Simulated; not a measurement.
# C₅H₁₀O₂: a spread of methods and bases

Aim: run C₅H₁₀O₂ under a spread of inputs, and see what each costs and gives.

Method: the settings change from run to run; program: unnamed code, Gaussian basis.

### Step 1. The molecule

The geometry comes from an earlier relaxation with PBE0-D4 in a triple-zeta def2 set; it is a stationary point, not always the lowest conformer.

17 atoms, charge 0, spin multiplicity 1.

Atoms are counted from 1 here; the program's logs count them from 0.

Bond lengths: C1–C2 1.517 Å, C1–H8 1.091 Å, C1–H9 1.092 Å, C1–H10 1.092 Å, C2–C3 1.519 Å, C2–C4 1.519 Å, C2–O5 1.464 Å, C3–H11 1.088 Å, C3–H12 1.092 Å, C3–H13 1.092 Å, C4–H14 1.089 Å, C4–H15 1.092 Å, C4–H16 1.092 Å, O5–C6 1.325 Å, C6–O7 1.198 Å, C6–H17 1.102 Å. Angles: C2–C1–H8 109.9°, C2–C1–H9 110.6°, C2–C1–H10 110.6°, H8–C1–H9 108.6°, H8–C1–H10 108.6°, H9–C1–H10 108.5°, C1–C2–C3 110.7°, C1–C2–C4 110.7°, C1–C2–O5 102.9°, C3–C2–C4 112.2°, C3–C2–O5 109.9°, C4–C2–O5 109.9°, C2–C3–H11 111.5°, C2–C3–H12 109.2°, C2–C3–H13 110.4°, H11–C3–H12 108.7°, H11–C3–H13 109.1°, H12–C3–H13 108.1° and more.

### Step 2. LC-wPBE/def2-SVP

The input, in.yaml:

```yaml
crystal:
  periodic: [false, false, false]
  atoms:
    - {symbol: C, position_ang: [0.532290, 0.276563, 1.643505]}
    - {symbol: C, position_ang: [0.068958, -0.020100, 0.229979]}
    - {symbol: C, position_ang: [1.105777, -0.844447, -0.513162]}
    - {symbol: C, position_ang: [-1.295496, -0.687090, 0.240840]}
    - {symbol: O, position_ang: [-0.031625, 1.311944, -0.368228]}
    - {symbol: C, position_ang: [-0.415503, 1.475239, -1.625824]}
    - {symbol: O, position_ang: [-0.719648, 0.630114, -2.418603]}
    - {symbol: H, position_ang: [0.645682, -0.655191, 2.200572]}
    - {symbol: H, position_ang: [1.493284, 0.794056, 1.632551]}
    - {symbol: H, position_ang: [-0.193758, 0.905344, 2.162093]}
    - {symbol: H, position_ang: [0.781210, -1.072657, -1.526764]}
    - {symbol: H, position_ang: [1.268201, -1.782816, 0.021732]}
    - {symbol: H, position_ang: [2.057293, -0.309875, -0.555370]}
    - {symbol: H, position_ang: [-1.635973, -0.913744, -0.767890]}
    - {symbol: H, position_ang: [-1.234369, -1.619090, 0.807116]}
    - {symbol: H, position_ang: [-2.029884, -0.042350, 0.728596]}
    - {symbol: H, position_ang: [-0.415437, 2.553801, -1.851040]}
basis:
  gaussian: {orbitals: def2-SVP}
hamiltonian: {xc: {name: LC-wPBE}}
output: {forces: true}
```

The run is started by

```bash
> dft run in.yaml --threads 2 --pin off --events-out ev --progress --plain --max-ram 32768MiB --backend cpu
```

The log of the run (excerpt; [...] marks lines left out):

```text
Functional definition: LC-wPBE
  name "LC-wPBE"
  cite "Vydrov & Scuseria, J. Chem. Phys. 125, 234109 (2006) doi:10.1063/1.2409292"
  cite "Heyd & Scuseria, J. Chem. Phys. 120, 7274 (2004) doi:10.1063/1.1668634"
  cite "Ernzerhof & Perdew, J. Chem. Phys. 109, 3313 (1998) doi:10.1063/1.476928"
  cite "Perdew, Burke & Ernzerhof, Phys. Rev. Lett. 77, 3865 (1996) doi:10.1103/PhysRevLett.77.3865"
  parent pbe
[...]
1656 factors; their error is unknown
500 factors; integrals over basis functions are off by at most 1.7e-5 eV
[...]
mean field -9430.24841998 eV, -346.5552373821 hartree, gradient 6.3e-5 eV, S^2 0.000000; 0 other end points of the search recorded, 0 dependent functions left out
[...]
reference -9430.24841998 eV, -346.5552373824 hartree; 28, 28 occupied and 120, 120 virtual orbitals, 1656 factors
Total energy: -9430.24841998 eV, -346.5552373824 hartree
Atom 0 at     0.532290     0.276563     1.643505 Å, force    -0.048487    -0.082605    -0.135217 eV/Å
Atom 1 at     0.068958    -0.020100     0.229979 Å, force     0.000243     0.329191    -0.069882 eV/Å
Atom 2 at     1.105777    -0.844447    -0.513162 Å, force    -0.093660     0.071265     0.118773 eV/Å
Atom 3 at    -1.295496    -0.687090     0.240840 Å, force     0.152081     0.054831     0.041834 eV/Å
Atom 4 at    -0.031625     1.311944    -0.368228 Å, force    -0.020811    -0.364623     0.008829 eV/Å
Atom 5 at    -0.415503     1.475239    -1.625824 Å, force     0.014650    -0.073961     0.061941 eV/Å
Atom 6 at    -0.719648     0.630114    -2.418603 Å, force     0.012210    -0.092058     0.058412 eV/Å
Atom 7 at     0.645682    -0.655191     2.200572 Å, force     0.031975    -0.197387     0.143057 eV/Å
Atom 8 at     1.493284     0.794056     1.632551 Å, force     0.201848     0.123372    -0.010890 eV/Å
Atom 9 at    -0.193758     0.905344     2.162093 Å, force    -0.155419     0.146684     0.101397 eV/Å
Atom 10 at     0.781210    -1.072657    -1.526764 Å, force    -0.090129    -0.038785    -0.257832 eV/Å
Atom 11 at     1.268201    -1.782816     0.021732 Å, force     0.041090    -0.203926     0.098081 eV/Å
Atom 12 at     2.057293    -0.309875    -0.555370 Å, force     0.204292     0.120586    -0.012758 eV/Å
Atom 13 at    -1.635973    -0.913744    -0.767890 Å, force    -0.078140    -0.039549    -0.261257 eV/Å
Atom 14 at    -1.234369    -1.619090     0.807116 Å, force    -0.001899    -0.201388     0.111157 eV/Å
Atom 15 at    -2.029884    -0.042350     0.728596 Å, force    -0.159213     0.144669     0.101244 eV/Å
Atom 16 at    -0.415437     2.553801    -1.851040 Å, force    -0.010629     0.303686    -0.096888 eV/Å
Dipole moment:     0.127497    -0.018822     0.410091 e Å
```

Wall time 3.2 s (2 threads of AMD EPYC 7R13, shared host); peak memory 0.28 GiB.

Largest force 0.365 eV/Å, dipole 2.06 D.

### Step 3. CAM-B3LYP/cc-pVTZ

Options: D3(BJ) with three-body dispersion, high accuracy.

Changes to in.yaml since step 2:

```diff
@@ -21,4 +21,5 @@
 basis:
-  gaussian: {orbitals: def2-SVP}
-hamiltonian: {xc: {name: LC-wPBE}}
+  gaussian: {orbitals: cc-pVTZ}
+hamiltonian: {xc: {name: CAM-B3LYP}, dispersion: d3bjatm}
+accuracy: high
 output: {forces: true}
```

The run is started by

```bash
> dft run in.yaml --threads 2 --pin off --events-out ev --progress --plain --max-ram 32768MiB --backend cuda --devices 0, --max-vram 18GiB
```

The log of the run (excerpt; [...] marks lines left out):

```text
Functional definition: CAM-B3LYP
  name "CAM-B3LYP"
  cite "Yanai, Tew & Handy, Chem. Phys. Lett. 393, 51 (2004) doi:10.1016/j.cplett.2004.06.011"
  cite "Iikura, Tsuneda, Yanai & Hirao, J. Chem. Phys. 115, 3540 (2001) doi:10.1063/1.1383587"
  cite "Becke, Phys. Rev. A 38, 3098 (1988) doi:10.1103/PhysRevA.38.3098"
  cite "Lee, Yang & Parr, Phys. Rev. B 37, 785 (1988) doi:10.1103/PhysRevB.37.785"
  cite "Vosko, Wilk & Nusair, Can. J. Phys. 58, 1200 (1980) doi:10.1139/p80-159"
[...]
  # Exact exchange under (alpha + beta erf(omega r))/r, Becke's under what is left of 1/r.
[...]
6485 factors; integrals over basis functions are off by at most 2.4e-8 eV
703 factors; integrals over basis functions are off by at most 2.5e-9 eV
[...]
mean field -9441.81653803 eV, -346.9803578794 hartree, gradient 3.7e-8 eV, S^2 0.000000; 0 other end points of the search recorded, 0 dependent functions left out
[...]
Atom 7 at     0.645682    -0.655191     2.200572 Å, force    -0.007684     0.083438    -0.042280 eV/Å
Atom 8 at     1.493284     0.794056     1.632551 Å, force    -0.091268    -0.043707    -0.002332 eV/Å
Atom 9 at    -0.193758     0.905344     2.162093 Å, force     0.067892    -0.054435    -0.052101 eV/Å
Atom 10 at     0.781210    -1.072657    -1.526764 Å, force     0.036130     0.025683     0.099556 eV/Å
Atom 11 at     1.268201    -1.782816     0.021732 Å, force    -0.012055     0.082976    -0.050646 eV/Å
Atom 12 at     2.057293    -0.309875    -0.555370 Å, force    -0.086137    -0.044231     0.000669 eV/Å
Atom 13 at    -1.635973    -0.913744    -0.767890 Å, force     0.030356     0.025910     0.101709 eV/Å
Atom 14 at    -1.234369    -1.619090     0.807116 Å, force    -0.009320     0.082576    -0.051796 eV/Å
Atom 15 at    -2.029884    -0.042350     0.728596 Å, force     0.065074    -0.053779    -0.047127 eV/Å
Atom 16 at    -0.415437     2.553801    -1.851040 Å, force    -0.008554    -0.120856    -0.001554 eV/Å
Dipole moment:     0.132636    -0.003106     0.423191 e Å
```

It took 19 s on 1 × H100 (card shared with other runs) with 2 threads of AMD EPYC 7R13, shared host; peak host memory 1.5 GiB.

Largest force 0.219 eV/Å, dipole 2.13 D.

### Step 4. B3LYP5/def2-SVP

This run has multiplicity 3, atoms shaken by 0.08 Å, density fitting with cc-pVTZ-jkfit, the search for lower states set to light.

The input, in.yaml:

```yaml
crystal:
  periodic: [false, false, false]
  atoms:
    - {symbol: C, position_ang: [0.541760, 0.407892, 1.675087]}
    - {symbol: C, position_ang: [0.005365, -0.013148, 0.223872]}
    - {symbol: C, position_ang: [1.106301, -0.885607, -0.507991]}
    - {symbol: C, position_ang: [-1.293230, -0.741390, 0.362272]}
    - {symbol: O, position_ang: [0.013223, 1.302948, -0.377222]}
    - {symbol: C, position_ang: [-0.600729, 1.564255, -1.585296]}
    - {symbol: O, position_ang: [-0.778784, 0.676076, -2.328374]}
    - {symbol: H, position_ang: [0.669457, -0.569137, 2.164769]}
    - {symbol: H, position_ang: [1.443797, 0.732496, 1.544852]}
    - {symbol: H, position_ang: [-0.060202, 0.907469, 2.367990]}
    - {symbol: H, position_ang: [0.901564, -1.079381, -1.484327]}
    - {symbol: H, position_ang: [1.231060, -1.630091, 0.010414]}
    - {symbol: H, position_ang: [2.016423, -0.265314, -0.566277]}
    - {symbol: H, position_ang: [-1.566746, -0.987939, -0.822068]}
    - {symbol: H, position_ang: [-1.399670, -1.597530, 0.911997]}
    - {symbol: H, position_ang: [-2.012319, -0.109148, 0.614679]}
    - {symbol: H, position_ang: [-0.357862, 2.572677, -1.872666]}
basis:
  gaussian: {orbitals: def2-SVP, fitting: {mean_field: cc-pVTZ-jkfit}}
magnetization: {spin_polarized: true, initial_magnetization: 2}
hamiltonian: {xc: {name: B3LYP5}}
scf: {lower_state_search: light}
```

The run is started by

```bash
> dft run in.yaml --threads 2 --pin off --events-out ev --progress --plain --max-ram 32768MiB --backend cpu
```

The log of the run (excerpt; [...] marks lines left out):

```text
Functional definition: B3LYP5
  name "B3LYP5"
  cite "Stephens, Devlin, Chabalowski & Frisch, J. Phys. Chem. 98, 11623 (1994) doi:10.1021/j100096a001"
  cite "Becke, Phys. Rev. A 38, 3098 (1988) doi:10.1103/PhysRevA.38.3098"
  cite "Lee, Yang & Parr, Phys. Rev. B 37, 785 (1988) doi:10.1103/PhysRevB.37.785"
  cite "Vosko, Wilk & Nusair, Can. J. Phys. 58, 1200 (1980) doi:10.1139/p80-159"
[...]
853 factors; integrals over basis functions are off by at most 1.4e-1 eV
[...]
mean field -9422.37569320 eV, -346.2659200095 hartree, gradient 2.7e-5 eV, S^2 2.006002; 2 other end points of the search recorded, 0 dependent functions left out
reference -9422.37594023 eV, -346.2659290878 hartree; 29, 27 occupied and 119, 121 virtual orbitals, 853 factors
Total energy: -9422.37594023 eV, -346.2659290878 hartree
```

Run time: 8.5 s. Hardware: 2 threads of AMD EPYC 7R13, shared host; peak memory 0.45 GiB.

⟨S²⟩ 2.006.

### Step 5. BHLYP/aug-cc-pVTZ

Options: atoms shaken by 0.03 Å, finite nuclei, a point charge of -1.00 e beside it, D4 dispersion, high accuracy, the search for lower states set to full.

The input, in.yaml:

```yaml
crystal:
  periodic: [false, false, false]
  atoms:
    - {symbol: C, position_ang: [0.480246, 0.277880, 1.665349]}
    - {symbol: C, position_ang: [0.098083, -0.048294, 0.208965]}
    - {symbol: C, position_ang: [1.110287, -0.854566, -0.463737]}
    - {symbol: C, position_ang: [-1.298395, -0.680340, 0.251757]}
    - {symbol: O, position_ang: [-0.076542, 1.286915, -0.337910]}
    - {symbol: C, position_ang: [-0.407706, 1.474867, -1.650457]}
    - {symbol: O, position_ang: [-0.770440, 0.623434, -2.362607]}
    - {symbol: H, position_ang: [0.624179, -0.667552, 2.184440]}
    - {symbol: H, position_ang: [1.453873, 0.770799, 1.603121]}
    - {symbol: H, position_ang: [-0.162231, 0.913932, 2.184236]}
    - {symbol: H, position_ang: [0.745107, -1.115997, -1.511978]}
    - {symbol: H, position_ang: [1.233219, -1.781364, 0.030729]}
    - {symbol: H, position_ang: [1.980464, -0.332756, -0.581457]}
    - {symbol: H, position_ang: [-1.603139, -0.898484, -0.766253]}
    - {symbol: H, position_ang: [-1.213789, -1.582716, 0.759998]}
    - {symbol: H, position_ang: [-2.031212, -0.073416, 0.774816]}
    - {symbol: H, position_ang: [-0.473888, 2.541057, -1.807056]}
basis:
  gaussian: {orbitals: aug-cc-pVTZ, nuclear_model: gaussian, point_charges: [{charge: -1.00, position_ang: [6.750, -0.815, 0.549]}]}
hamiltonian: {xc: {name: BHLYP}, dispersion: d4}
accuracy: high
scf: {lower_state_search: full}
output: {forces: true}
```

The run is started by

```bash
> dft run in.yaml --threads 2 --pin off --events-out ev --progress --plain --max-ram 32768MiB --backend cuda --devices 0, --max-vram 18GiB
```

The log of the run:

```text
Functional definition: BHLYP
  name "BHLYP"
  cite "Becke, J. Chem. Phys. 98, 1372 (1993) doi:10.1063/1.464304"
  cite "Becke, Phys. Rev. A 38, 3098 (1988) doi:10.1103/PhysRevA.38.3098"
  cite "Lee, Yang & Parr, Phys. Rev. B 37, 785 (1988) doi:10.1103/PhysRevB.37.785"
  parameter a = 0.5
  exchange = (1 - a)*b88_x + a*exact_x
  correlation = lyp_c
8277 factors; integrals over basis functions are off by at most 3.5e-9 eV
mean field evaluation 1: about -9428.5384 eV, gradient 7.5e1 eV
mean field evaluation 2: about -9428.6439 eV, gradient 7.5e1 eV
mean field evaluation 4: about -9440.0449 eV, gradient 1.2e1 eV
mean field evaluation 8: about -9440.2759 eV, gradient 1.5e0 eV
mean field evaluation 16: about -9440.2802 eV, gradient 7.6e-4 eV
mean field -9440.28023501 eV, -346.9238997849 hartree, gradient 4.1e-8 eV, S^2 0.000000; 0 other end points of the search recorded, 0 dependent functions left out
the calculation of the forces begins
reference -9440.28027274 eV, -346.9239011713 hartree; 28, 28 occupied and 524, 524 virtual orbitals, 8277 factors
Total energy: -9440.69098798 eV, -346.9389946781 hartree
Atom 0 at     0.480246     0.277880     1.665349 Å, force     2.414769    -1.239823    -1.490484 eV/Å
Atom 1 at     0.098083    -0.048294     0.208965 Å, force    -2.836594     1.591431     2.470148 eV/Å
Atom 2 at     1.110287    -0.854566    -0.463737 Å, force    -2.228166    -1.359840    -3.005011 eV/Å
Atom 3 at    -1.298395    -0.680340     0.251757 Å, force     0.447610     0.671939    -1.315754 eV/Å
Atom 4 at    -0.076542     1.286915    -0.337910 Å, force     0.625687     0.562355    -2.070787 eV/Å
Atom 5 at    -0.407706     1.474867    -1.650457 Å, force    -0.371020     0.091440     3.713464 eV/Å
Atom 6 at    -0.770440     0.623434    -2.362607 Å, force    -0.074025    -0.817178    -1.774799 eV/Å
Atom 7 at     0.624179    -0.667552     2.184440 Å, force    -0.092706     0.276191     0.151814 eV/Å
Atom 8 at     1.453873     0.770799     1.603121 Å, force    -0.179596    -0.142166     0.350804 eV/Å
Atom 9 at    -0.162231     0.913932     2.184236 Å, force    -1.253785     0.712087     0.444829 eV/Å
Atom 10 at     0.745107    -1.115997    -1.511978 Å, force     0.562999     0.348118     1.475711 eV/Å
Atom 11 at     1.233219    -1.781364     0.030729 Å, force     0.420874    -0.600761     0.584987 eV/Å
Atom 12 at     1.980464    -0.332756    -0.581457 Å, force     2.327759     0.976851     0.013635 eV/Å
Atom 13 at    -1.603139    -0.898484    -0.766253 Å, force    -0.327343     0.081904     0.256569 eV/Å
Atom 14 at    -1.213789    -1.582716     0.759998 Å, force     0.020652    -1.575869     0.870291 eV/Å
Atom 15 at    -2.031212    -0.073416     0.774816 Å, force     0.228138     0.137101    -0.236458 eV/Å
Atom 16 at    -0.473888     2.541057    -1.807056 Å, force     0.353920     0.283175    -0.439009 eV/Å
Dipole moment:     0.354866    -0.004119     0.340445 e Å
```

Run time: 25 s. Hardware: 1 × H100 (card shared with other runs) with 2 threads of AMD EPYC 7R13, shared host; peak host memory 2.3 GiB.

Largest force 4.084 eV/Å, dipole 2.36 D.

### Step 6. wB97M-V/cc-pVTZ-DK

Options: unrestricted orbitals, the search for lower states set to light.

The input, in.yaml:

```yaml
crystal:
  periodic: [false, false, false]
  atoms:
    - {symbol: C, position_ang: [0.532290, 0.276563, 1.643505]}
    - {symbol: C, position_ang: [0.068958, -0.020100, 0.229979]}
    - {symbol: C, position_ang: [1.105777, -0.844447, -0.513162]}
    - {symbol: C, position_ang: [-1.295496, -0.687090, 0.240840]}
    - {symbol: O, position_ang: [-0.031625, 1.311944, -0.368228]}
    - {symbol: C, position_ang: [-0.415503, 1.475239, -1.625824]}
    - {symbol: O, position_ang: [-0.719648, 0.630114, -2.418603]}
    - {symbol: H, position_ang: [0.645682, -0.655191, 2.200572]}
    - {symbol: H, position_ang: [1.493284, 0.794056, 1.632551]}
    - {symbol: H, position_ang: [-0.193758, 0.905344, 2.162093]}
    - {symbol: H, position_ang: [0.781210, -1.072657, -1.526764]}
    - {symbol: H, position_ang: [1.268201, -1.782816, 0.021732]}
    - {symbol: H, position_ang: [2.057293, -0.309875, -0.555370]}
    - {symbol: H, position_ang: [-1.635973, -0.913744, -0.767890]}
    - {symbol: H, position_ang: [-1.234369, -1.619090, 0.807116]}
    - {symbol: H, position_ang: [-2.029884, -0.042350, 0.728596]}
    - {symbol: H, position_ang: [-0.415437, 2.553801, -1.851040]}
basis:
  gaussian: {orbitals: cc-pVTZ-DK}
magnetization: {spin_polarized: true, initial_magnetization: 0}
hamiltonian: {xc: {name: wB97M-V}}
scf: {lower_state_search: light}
```

Launched as before.

The log of the run (excerpt; [...] marks lines left out):

```text
Functional definition: wB97M-V
  name "wB97M-V"
  cite "Mardirossian & Head-Gordon, J. Chem. Phys. 144, 214110 (2016) doi:10.1063/1.4952647"
  cite "Becke, J. Chem. Phys. 107, 8554 (1997) doi:10.1063/1.475007"
  cite "Vydrov & Van Voorhis, J. Chem. Phys. 133, 244103 (2010) doi:10.1063/1.3521275"
  # Of w^i u^j: cxij and so on, Table III.
[...]
  gx(w, u) = 1 - cx + cx01*u + cx10*w
  gss(w, u) = css00 + css04*u^4 + css10*w + css20*w^2 + css43*w^4*u^3
  gos(w, u) = cos00 + cos10*w + (cos20 + cos21*u)*w^2 + (cos60 + cos61*u)*w^6
[...]
      + integral(e_c_pw_mod_opposite_spin*gos(b97_w_opposite, b97_u_opposite)) + vv10(b, c)
1759 factors; their error is unknown
459 factors; integrals over basis functions are off by at most 7.6e-6 eV
[...]
mean field -9446.96457539 eV, -347.1695447629 hartree, gradient 4.1e-5 eV, S^2 0.000000; 0 other end points of the search recorded, 0 dependent functions left out
reference -9446.96462790 eV, -347.1695466927 hartree; 28, 28 occupied and 322, 322 virtual orbitals, 1759 factors
Total energy: -9446.96462790 eV, -347.1695466927 hartree
Relativity: scalar
```

It took 9.5 s on 1 × H100 (card shared with other runs) with 2 threads of AMD EPYC 7R13, shared host; peak host memory 1.1 GiB.

⟨S²⟩ 0.000.

### Step 7. SPW92/cc-pVTZ-DK

Set apart from the defaults: charge +1, multiplicity 2, the search for lower states set to light.

Changes to in.yaml since step 6:

```diff
@@ -22,4 +22,6 @@
   gaussian: {orbitals: cc-pVTZ-DK}
-magnetization: {spin_polarized: true, initial_magnetization: 0}
-hamiltonian: {xc: {name: wB97M-V}}
+total_charge: 1
+magnetization: {spin_polarized: true, initial_magnetization: 1}
+hamiltonian: {xc: {name: SPW92}}
 scf: {lower_state_search: light}
+output: {forces: true}
```

Launched as before.

The log of the run (excerpt; [...] marks lines left out):

```text
Functional definition: SPW92
  name "SPW92"
  cite "Dirac, Proc. Camb. Phil. Soc. 26, 376 (1930) doi:10.1017/S0305004100016108"
  cite "Slater, Phys. Rev. 81, 385 (1951) doi:10.1103/PhysRev.81.385"
  cite "Perdew & Wang, Phys. Rev. B 45, 13244 (1992) doi:10.1103/PhysRevB.45.13244"
[...]
1759 factors; their error is unknown
[...]
mean field -9361.84749660 eV, -344.0415498120 hartree, gradient 1.0e-5 eV, S^2 0.751711; 6 other end points of the search recorded, 0 dependent functions left out
[...]
reference -9361.84753501 eV, -344.0415512236 hartree; 28, 27 occupied and 322, 323 virtual orbitals, 1759 factors
Total energy: -9361.84753501 eV, -344.0415512236 hartree
Relativity: scalar
Atom 0 at     0.532290     0.276563     1.643505 Å, force     0.254242     0.322036     0.743102 eV/Å
Atom 1 at     0.068958    -0.020100     0.229979 Å, force    -0.628970    -1.068827    -1.780115 eV/Å
[...]
Atom 7 at     0.645682    -0.655191     2.200572 Å, force    -0.034612    -0.323289    -0.042481 eV/Å
Atom 8 at     1.493284     0.794056     1.632551 Å, force     0.253982     0.111287    -0.147076 eV/Å
Atom 9 at    -0.193758     0.905344     2.162093 Å, force    -0.276870     0.146066     0.019670 eV/Å
Atom 10 at     0.781210    -1.072657    -1.526764 Å, force    -0.415732    -0.067504    -0.786819 eV/Å
Atom 11 at     1.268201    -1.782816     0.021732 Å, force    -0.012593    -0.322727     0.001427 eV/Å
Atom 12 at     2.057293    -0.309875    -0.555370 Å, force     0.298969     0.110345    -0.153690 eV/Å
Atom 13 at    -1.635973    -0.913744    -0.767890 Å, force    -0.118264    -0.086467    -0.879715 eV/Å
Atom 14 at    -1.234369    -1.619090     0.807116 Å, force    -0.027201    -0.321752     0.005793 eV/Å
Atom 15 at    -2.029884    -0.042350     0.728596 Å, force    -0.317833     0.151054     0.039700 eV/Å
Atom 16 at    -0.415437     2.553801    -1.851040 Å, force    -0.113748     0.361893    -0.437586 eV/Å
Dipole moment:     0.037354     0.113050     0.095188 e Å
```

Run time: 14 s. Hardware: 1 × H100 (card shared with other runs) with 2 threads of AMD EPYC 7R13, shared host; peak host memory 0.92 GiB.

Largest force 2.170 eV/Å, ⟨S²⟩ 0.752.

### Step 8. RPA/STO-3G

This run has charge +1, multiplicity 2, density fitting with cc-pVTZ-jkfit.

Changes to in.yaml since step 7:

```diff
@@ -21,7 +21,6 @@
 basis:
-  gaussian: {orbitals: cc-pVTZ-DK}
+  gaussian: {orbitals: STO-3G, fitting: {mean_field: cc-pVTZ-jkfit}}
 total_charge: 1
 magnetization: {spin_polarized: true, initial_magnetization: 1}
-hamiltonian: {xc: {name: SPW92}}
-scf: {lower_state_search: light}
-output: {forces: true}
+hamiltonian: {xc: {name: HF}}
+correlation: {method: rpa}
```

The run is started by

```bash
> dft run in.yaml --threads 2 --pin off --events-out ev --progress --plain --max-ram 32768MiB --backend cpu
```

The log of the run:

```text
Functional definition: HF
  name "HF"
  cite "Fock, Z. Phys. 61, 126 (1930) doi:10.1007/BF01340294"
  parent pbe
  exchange = exact_x
  correlation = 0
853 factors; integrals over basis functions are off by at most 8.1e-4 eV
mean field evaluation 1: about -9254.2546 eV, gradient 2.5e1 eV
mean field evaluation 2: about -9258.1852 eV, gradient 1.5e1 eV
mean field evaluation 4: about -9259.9529 eV, gradient 2.7e0 eV
mean field evaluation 8: about -9260.1195 eV, gradient 1.3e-2 eV
mean field evaluation 16: about -9259.8557 eV, gradient 1.2e0 eV
mean field evaluation 32: about -9260.1443 eV, gradient 2.8e-1 eV
mean field -9260.14613570 eV, -340.3040937343 hartree, gradient 6.0e-6 eV, S^2 1.041078; 6 other end points of the search recorded, 0 dependent functions left out
7 core orbitals not correlated: weight in the atoms' cores, before any rotation towards them, 1.000 or more for the frozen orbitals, at most 0.000 for the correlated occupied ones
reference -9260.14613570 eV, -340.3040937343 hartree; 21, 20 occupied and 17, 18 virtual orbitals, 853 factors
Total energy: -9271.36406726 eV, -340.7163451157 hartree
```

Run time: 2.9 s. Hardware: 2 threads of AMD EPYC 7R13, shared host.

⟨S²⟩ 1.041. The spin excess of 0.29 shows a contaminated determinant.

(Part 1 of 2 ends here.)
